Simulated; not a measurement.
**CsCl: computed property card**

CsCl:
```
CsCl
1.0
    4.14041     0.00000     0.00000
    0.00000     4.14041     0.00000
    0.00000     0.00000     4.14041
Cs Cl
1 1
Direct
  0.00000   0.00000   0.00000
  0.50000   0.50000   0.50000
```

Space group Pm-3m (No. 221), CsCl type; conventional cell a = 4.140 Å, b = 4.140 Å, c = 4.140 Å, α = 90.00°, β = 90.00°, γ = 90.00°.

Method: r²SCAN (plane waves, PAW). The cell and atoms are relaxed at this level. Other levels are named where they apply.

Cell and energy:

```json
{
 "volume_per_atom": "35.49 Å³",
 "density": "3.94 g/cm³",
 "Formation energy from the elements (no fitted shifts)": "-2.19 eV/atom"
}
```

Electronic structure:

```json
{
 "band_gap": "5.91 eV (direct)",
 "valence_band_maximum": "at Γ",
 "conduction_band_minimum": "at Γ",
 "Electron effective mass, band 1 of 2 at the edge": "1.3 along [100], 0.78 along [110], 0.56 along [111] (mₑ)",
 "Electron effective mass, band 2 of 2 at the edge": "0.36 along [100], 0.44 along [110], 0.56 along [111] (mₑ)",
 "Electron effective mass with spin–orbit coupling, band 1 of 2 at the edge": "1.3 along [100], 0.78 along [110], 0.57 along [111] (mₑ)",
 "Electron effective mass with spin–orbit coupling, band 2 of 2 at the edge": "0.36 along [100], 0.44 along [110], 0.55 along [111] (mₑ)",
 "Hole effective mass, band 1 of 3 at the edge": "4.2 along [100], 4.2 along [110], 3.2 along [111] (mₑ)",
 "Hole effective mass, band 2 of 3 at the edge": "4.2 along [100], 2.8 along [110], 3.2 along [111] (mₑ)",
 "Hole effective mass, band 3 of 3 at the edge": "0.64 along [100], 0.69 along [110], 0.70 along [111] (mₑ)",
 "Hole effective mass with spin–orbit coupling, band 1 of 2 at the edge": "3.8 along [100], 3.3 along [110], 3.2 along [111] (mₑ)",
 "Hole effective mass with spin–orbit coupling, band 2 of 2 at the edge": "0.85 along [100], 0.87 along [110], 0.88 along [111] (mₑ)",
 "HSE06 gap on the r²SCAN cell": "6.53 eV",
 "Gap with spin–orbit coupling": "5.85 eV"
}
```

Mechanics:

```json
{
 "Bulk modulus (Birch–Murnaghan fit)": "18.3 GPa",
 "Pressure derivative B′": "5.2"
}
```

Charges:

```json
{
 "bader_charges": "Cs +0.85, Cl -0.85 e"
}
```

Measured values beside these (the calculation is for a static lattice, so differences also hold thermal and zero-point effects unless the basis says static lattice):

| quantity | measured | r²SCAN | basis and source |
|---|---|---|---|
| B₀ (GPa) | 18.2 | 18.3 | room temperature; as given in arXiv:1605.08080 |
| ΔH_f (eV/atom) | -2.29 | -2.19 | room temperature; 298 K; as given in McBride, Gordon, Reno, NASA TM-4513 (1993) |

The cell was relaxed with r²SCAN under the symmetry of its start. The references are the lowest solids computed at this level, not always the standard phases (solids in place of the gases). Spin–orbit coupling is left out wherever it is not named.

Potentials: the later of the program's two PAW sets.
